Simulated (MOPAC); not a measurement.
Job for MOPAC: PM3 on CH3F (SMILES CF).

```
PM3 1SCF PRECISE CHARGE=0 THREADS=1
CH3F

C     -0.38878277 1    -0.57354343 1     3.42980110 1
F      0.82840653 1    -0.54719324 1     2.75736416 1
H     -1.18848942 1    -0.38937116 1     2.71199217 1
H     -0.51336985 1    -1.55451909 1     3.89000527 1
H     -0.38268874 1     0.20320699 1     4.19546880 1
```

The log:

```
*******************************************************************************
 **                                                                           **
 **                              MOPAC v23.2.5                                **
 **                                                                           **
 *******************************************************************************
 ** MOPAC's Digital Object Identifier: https://doi.org/10.5281/zenodo.6511958 **
 **                                                                           **
 ** Please cite the open-source release paper for use of this MOPAC version:  **
 ** J. E. Moussa and J. J. P. Stewart (2026)                                  **
 ** MOPAC: An open-source semiempirical molecular orbital program             **
 ** J. Open Source Softw., 11(119), 8025, https://doi.org/10.21105/joss.08025 **
 *******************************************************************************

                              PM3 CALCULATION RESULTS

 *******************************************************************************
 *  PM3        - The PM3 Hamiltonian to be used
 *
 *
 *
 *                 CHARGE ON SYSTEM = 0
 *
 *
 *
 *  PRECISE    - TIGHTER CRITERIA TO BE USED
 *  1SCF       - DO 1 SCF AND THEN STOP
 *  THREADS=1  - MULTI-THREADING NOT USED
 *  T=         - A TIME OF 172800.0 SECONDS REQUESTED
 *  DUMP=N     - RESTART FILE WRITTEN EVERY 7200.0 SECONDS REQUESTED
 *******************************************************************************
PM3 1SCF PRECISE CHARGE=0 THREADS=1
 CH3F

   ATOM   CHEMICAL          X               Y               Z
  NUMBER   SYMBOL      (ANGSTROMS)     (ANGSTROMS)     (ANGSTROMS)

     1       C         -0.38878277  *  -0.57354343  *   3.42980110  *
     2       F          0.82840653  *  -0.54719324  *   2.75736416  *
     3       H         -1.18848942  *  -0.38937116  *   2.71199217  *
     4       H         -0.51336985  *  -1.55451909  *   3.89000527  *
     5       H         -0.38268874  *   0.20320699  *   4.19546880  *



          CARTESIAN COORDINATES

    NO.       ATOM           X           Y           Z

     1         C         -0.3888     -0.5735      3.4298
     2         F          0.8284     -0.5472      2.7574
     3         H         -1.1885     -0.3894      2.7120
     4         H         -0.5134     -1.5545      3.8900
     5         H         -0.3827      0.2032      4.1955

  H: (PM3): J. J. P. STEWART, J. COMP. CHEM. 10, 209 (1989).
  C: (PM3): J. J. P. STEWART, J. COMP. CHEM. 10, 209 (1989).
  F: (PM3): J. J. P. STEWART, J. COMP. CHEM. 10, 209 (1989).

           Empirical Formula: C H3 F  =     5 atoms



      MOLECULAR POINT GROUP   :   C3v


      RHF CALCULATION, NO. OF DOUBLY OCCUPIED LEVELS = 7


 -------------------------------------------------------------------------------
 PM3 1SCF PRECISE CHARGE=0 THREADS=1
 CH3F



     1SCF WAS SPECIFIED, SO BFGS WAS NOT USED
     SCF FIELD WAS ACHIEVED


                              PM3 CALCULATION
                                                       MOPAC v23.2.5 Linux




          FINAL HEAT OF FORMATION =        -52.79207 KCAL/MOL =    -220.88201 KJ/MOL


          COSMO AREA              =         63.78 SQUARE ANGSTROMS
          COSMO VOLUME            =         45.08 CUBIC ANGSTROMS

          IONIZATION POTENTIAL    =         13.051983 EV
          HOMO LUMO ENERGIES (EV) =        -13.052  2.776
          NO. OF FILLED LEVELS    =          7
          MOLECULAR WEIGHT        =         34.0331         POINT GROUP:  C3v

          MOLECULAR DIMENSIONS (Angstroms)

            Atom       Atom       Distance
            H     5    F     2     2.02435
            H     4    H     3     1.78915
            H     4    F     2     1.33220


          SCF CALCULATIONS        =          1





   ATOM   CHEMICAL          X               Y               Z
  NUMBER   SYMBOL      (ANGSTROMS)     (ANGSTROMS)     (ANGSTROMS)

     1       C         -0.38878277  *  -0.57354343  *   3.42980110  *
     2       F          0.82840653  *  -0.54719324  *   2.75736416  *
     3       H         -1.18848942  *  -0.38937116  *   2.71199217  *
     4       H         -0.51336985  *  -1.55451909  *   3.89000527  *
     5       H         -0.38268874  *   0.20320699  *   4.19546880  *

                             CARTESIAN COORDINATES

   1    C       -0.388782770    -0.573543430     3.429801100
   2    F        0.828406530    -0.547193240     2.757364160
   3    H       -1.188489420    -0.389371160     2.711992170
   4    H       -0.513369850    -1.554519090     3.890005270
   5    H       -0.382688740     0.203206990     4.195468800


           Empirical Formula: C H3 F  =     5 atoms



      MOLECULAR POINT GROUP   :   C3v


                  EIGENVALUES
 -31.30409 -20.07268 -17.56389 -17.56184 -17.07971 -13.05437 -13.05198   2.77643
   3.80291   3.80576   3.91977


              NET ATOMIC CHARGES AND DIPOLE CONTRIBUTIONS

  ATOM NO.   TYPE          CHARGE      No. of ELECS.   s-Pop       p-Pop
    1          C           0.056903        3.9431     1.12768     2.81541
    2          F          -0.163810        7.1638     1.80003     5.36378
    3          H           0.035649        0.9644     0.96435
    4          H           0.035627        0.9644     0.96437
    5          H           0.035632        0.9644     0.96437
 DIPOLE           X         Y         Z       TOTAL
 POINT-CHG.    -1.115    -0.024     0.616     1.274
 HYBRID        -0.243    -0.005     0.135     0.278
 SUM           -1.358    -0.029     0.750     1.552


          ATOMIC ORBITAL ELECTRON POPULATIONS

     Atom    s        px        py        pz
    1  C   1.12768   0.85806   1.00042   0.95693
    2  F   1.80003   1.52572   1.98979   1.84827
    3  H   0.96435
    4  H   0.96437
    5  H   0.96437

 **********************
 *                    *
 * JOB ENDED NORMALLY *
 *                    *
 **********************




 == MOPAC DONE ==
```

The run finished.

Cost: around 0.020 core-seconds (rough).
